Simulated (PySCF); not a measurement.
PySCF input (TPSSh/def2-TZVPD):

```python
from pyscf import gto, scf, dft

mol = gto.M(
    atom='''
    C     0.00327342    0.02137882    0.11257968
    C     0.09532447    0.42175209    1.31948097
    C    -0.04988734   -0.27325839   -1.20303702
    H    -0.15282464   -0.23863109    2.15258061
    H     0.80620451   -0.68175225   -1.73348371
    H    -0.94564319   -0.09885182   -1.79323865
    ''',
    basis='def2-tzvpd',
    charge=-1,
    spin=0,
    verbose=4,
)

mf = dft.RKS(mol, xc='tpssh').density_fit(auxbasis='def2-universal-jkfit')
mf.grids.level = 3
mf.conv_tol = 1e-9
mf.max_cycle = 100
mf.max_memory = 1500
mf.kernel()
if not mf.converged:
    mf = mf.newton()
    mf.kernel(mf.make_rdm1())
mf.analyze()
```

Output:

```
PySCF version 2.14.0

[INPUT] verbose = 4
[INPUT] num. atoms = 6
[INPUT] num. electrons = 22
[INPUT] charge = -1
[INPUT] spin (= nelec alpha-beta = 2S) = 0
[INPUT] symmetry False subgroup None
[INPUT] Mole.unit = angstrom
[INPUT] Symbol           X                Y                Z      unit          X                Y                Z       unit  Magmom
[INPUT]  1 C      0.003273420000   0.021378820000   0.112579680000 AA    0.006185867291   0.040400114666   0.212744762391 Bohr   0.0
[INPUT]  2 C      0.095324470000   0.421752090000   1.319480970000 AA    0.180137141269   0.796995942563   2.493457659875 Bohr   0.0
[INPUT]  3 C     -0.049887340000  -0.273258390000  -1.203037020000 AA   -0.094273409683  -0.516383518340  -2.273410485513 Bohr   0.0
[INPUT]  4 H     -0.152824640000  -0.238631090000   2.152580610000 AA   -0.288796714685  -0.450947404906   4.067787813949 Bohr   0.0
[INPUT]  5 H      0.806204510000  -0.681752250000  -1.733483710000 AA    1.523505724289  -1.288325037306  -3.275809453295 Bohr   0.0
[INPUT]  6 H     -0.945643190000  -0.098851820000  -1.793238650000 AA   -1.787006640660  -0.186802866715  -3.388729924485 Bohr   0.0

nuclear repulsion = 53.006099293902
number of shells = 54
number of NR pGTOs = 189
number of NR cGTOs = 138
basis = def2-tzvpd
ecp = {}

******** <class 'pyscf.df.df_jk.DFRKS'> ********
method = DFRKS
initial guess = minao
damping factor = 0
level_shift factor = 0
DIIS = <class 'pyscf.scf.diis.CDIIS'>
diis_start_cycle = 1
diis_space = 8
diis_damp = 0
SCF conv_tol = 1e-09
SCF conv_tol_grad = None
SCF max_cycles = 100
direct_scf = False
XC library pyscf.dft.libxc version 7.1.2
    S. Lehtola, C. Steigemann, M. J. T. Oliveira, and M. A. L. Marques,  SoftwareX 7, 1–5 (2018)
XC functionals = tpssh
    V. N. Staroverov, G. E. Scuseria, J. Tao, and J. P. Perdew,  J. Chem. Phys. 119, 12129 (2003)
radial grids:
    Treutler-Ahlrichs [JCP 102, 346 (1995); DOI:10.1063/1.469408] (M4) radial grids

becke partition: Becke, JCP 88, 2547 (1988); DOI:10.1063/1.454033
pruning grids: <function nwchem_prune>
grids dens level: 3
symmetrized grids: False
atomic radii adjust function: <function treutler_atomic_radii_adjust>
small_rho_cutoff = 0
Set gradient conv threshold to 3.16228e-05
Initial guess from minao.
tot grids = 71784
******** <class 'pyscf.df.df.DF'> ********
auxbasis = def2-universal-jkfit
init E= -116.212387424811
  HOMO = -0.238102097514759  LUMO = -0.0567914223806064  gap/eV = 4.93371
cycle= 1 E= -115.971084010873  delta_E= 0.241  |g|= 0.572  |ddm|= 2.45
  HOMO = 0.156767990058527  LUMO = 0.172518982114032  gap/eV = 0.42861
cycle= 2 E= -115.812869393107  delta_E= 0.158  |g|= 0.896  |ddm|= 18.8
[...]
cycle= 10 E= -116.08340302951  delta_E= -7.85e-11  |g|= 5.45e-06  |ddm|= 0.000147
  HOMO = 0.043759462413675  LUMO = 0.158050867672287  gap/eV = 3.11003
Extra cycle  E= -116.083403029465  delta_E= 4.47e-11  |g|= 1.34e-05  |ddm|= 4.72e-05
converged SCF energy = -116.083403029465
**** SCF Summaries ****
Total Energy =                        -116.083403029465160
Nuclear Repulsion Energy =              53.006099293902032
One-electron Energy =                 -264.709480476909675
Two-electron Energy =                   95.619978153542490
Two-electron Coulomb Energy =          113.144660819551589
DFT Exchange-Correlation Energy =      -17.524682666009099
HOMO-LUMO gap [eV] =                     3.110027547260353
**** MO energy ****
MO #1   energy= -9.89188180396394  occ= 2
MO #2   energy= -9.88224934898415  occ= 2
MO #3   energy= -9.85713045003385  occ= 2
MO #4   energy= -0.523759500035727 occ= 2
MO #5   energy= -0.433030221832247 occ= 2
MO #6   energy= -0.26227221084719  occ= 2
MO #7   energy= -0.203145289527133 occ= 2
MO #8   energy= -0.192124041395665 occ= 2
MO #9   energy= -0.0691299756768338 occ= 2
MO #10  energy= -0.0222666213694929 occ= 2
MO #11  energy= 0.043759462413675  occ= 2
MO #12  energy= 0.158050867672287  occ= 0
MO #13  energy= 0.184671452029988  occ= 0
MO #14  energy= 0.214140302932995  occ= 0
MO #15  energy= 0.214753862461084  occ= 0
MO #16  energy= 0.220776133999841  occ= 0
MO #17  energy= 0.250321878961696  occ= 0
MO #18  energy= 0.27392040919359   occ= 0
MO #19  energy= 0.281647431982829  occ= 0
MO #20  energy= 0.318183186070623  occ= 0
MO #21  energy= 0.319088470887429  occ= 0
MO #22  energy= 0.325992861190384  occ= 0
MO #23  energy= 0.330142839336276  occ= 0
MO #24  energy= 0.364023154236054  occ= 0
MO #25  energy= 0.373184826839014  occ= 0
MO #26  energy= 0.379920321380175  occ= 0
MO #27  energy= 0.385044585839185  occ= 0
MO #28  energy= 0.391560471833432  occ= 0
MO #29  energy= 0.409088666939762  occ= 0
MO #30  energy= 0.424276261084153  occ= 0
MO #31  energy= 0.445522693648289  occ= 0
MO #32  energy= 0.454387325039403  occ= 0
MO #33  energy= 0.458383407103474  occ= 0
MO #34  energy= 0.464643146370785  occ= 0
MO #35  energy= 0.476329989292741  occ= 0
MO #36  energy= 0.502133986412635  occ= 0
MO #37  energy= 0.506555151769666  occ= 0
MO #38  energy= 0.518924623642517  occ= 0
MO #39  energy= 0.534461180298454  occ= 0
MO #40  energy= 0.567204058821547  occ= 0
MO #41  energy= 0.575288887123249  occ= 0
MO #42  energy= 0.607992454459264  occ= 0
MO #43  energy= 0.609038240211864  occ= 0
MO #44  energy= 0.610028145523589  occ= 0
MO #45  energy= 0.625321817123335  occ= 0
MO #46  energy= 0.636403407946533  occ= 0
MO #47  energy= 0.665833731503053  occ= 0
MO #48  energy= 0.72064858408513   occ= 0
MO #49  energy= 0.742465210932034  occ= 0
MO #50  energy= 0.755717153863844  occ= 0
MO #51  energy= 0.787046972706894  occ= 0
MO #52  energy= 0.788490202555337  occ= 0
MO #53  energy= 0.819046016140312  occ= 0
MO #54  energy= 0.831040004743709  occ= 0
MO #55  energy= 0.874491082506007  occ= 0
MO #56  energy= 0.880273157643012  occ= 0
MO #57  energy= 0.889011530496669  occ= 0
MO #58  energy= 0.942886806472545  occ= 0
MO #59  energy= 0.946366717772889  occ= 0
MO #60  energy= 0.95927325126274   occ= 0
MO #61  energy= 1.04794435546508   occ= 0
MO #62  energy= 1.07459911666402   occ= 0
MO #63  energy= 1.07891989092006   occ= 0
MO #64  energy= 1.14729602833442   occ= 0
MO #65  energy= 1.1926469492513    occ= 0
MO #66  energy= 1.20090451265696   occ= 0
MO #67  energy= 1.29042830215262   occ= 0
MO #68  energy= 1.31493409417589   occ= 0
MO #69  energy= 1.35194475424819   occ= 0
MO #70  energy= 1.44813699854348   occ= 0
MO #71  energy= 1.45826213610736   occ= 0
MO #72  energy= 1.57820438264087   occ= 0
MO #73  energy= 1.68407688670785   occ= 0
MO #74  energy= 1.69271546106144   occ= 0
MO #75  energy= 1.71515774876716   occ= 0
MO #76  energy= 1.79553398955627   occ= 0
MO #77  energy= 1.87218548191306   occ= 0
MO #78  energy= 1.90415680002452   occ= 0
MO #79  energy= 2.00275615805221   occ= 0
MO #80  energy= 2.02862649034177   occ= 0
MO #81  energy= 2.03134407347581   occ= 0
MO #82  energy= 2.06138640397622   occ= 0
MO #83  energy= 2.0691289096165    occ= 0
MO #84  energy= 2.13000635999541   occ= 0
MO #85  energy= 2.13417876810972   occ= 0
MO #86  energy= 2.17149911698418   occ= 0
MO #87  energy= 2.23396914659098   occ= 0
MO #88  energy= 2.26198633049198   occ= 0
MO #89  energy= 2.3879786535611    occ= 0
MO #90  energy= 2.44842600918727   occ= 0
MO #91  energy= 2.50546692898747   occ= 0
MO #92  energy= 2.52549930043404   occ= 0
MO #93  energy= 2.71895322424768   occ= 0
MO #94  energy= 2.79076227604289   occ= 0
MO #95  energy= 2.82066223798557   occ= 0
MO #96  energy= 2.82744177281781   occ= 0
MO #97  energy= 2.83532964218903   occ= 0
MO #98  energy= 2.86497380603725   occ= 0
MO #99  energy= 2.88223892620248   occ= 0
MO #100 energy= 2.94734900473515   occ= 0
MO #101 energy= 2.96289741626863   occ= 0
MO #102 energy= 3.0386337080928    occ= 0
MO #103 energy= 3.04485081979363   occ= 0
MO #104 energy= 3.19520636386015   occ= 0
MO #105 energy= 3.23287583391422   occ= 0
MO #106 energy= 3.27977562336416   occ= 0
MO #107 energy= 3.28284801467751   occ= 0
```
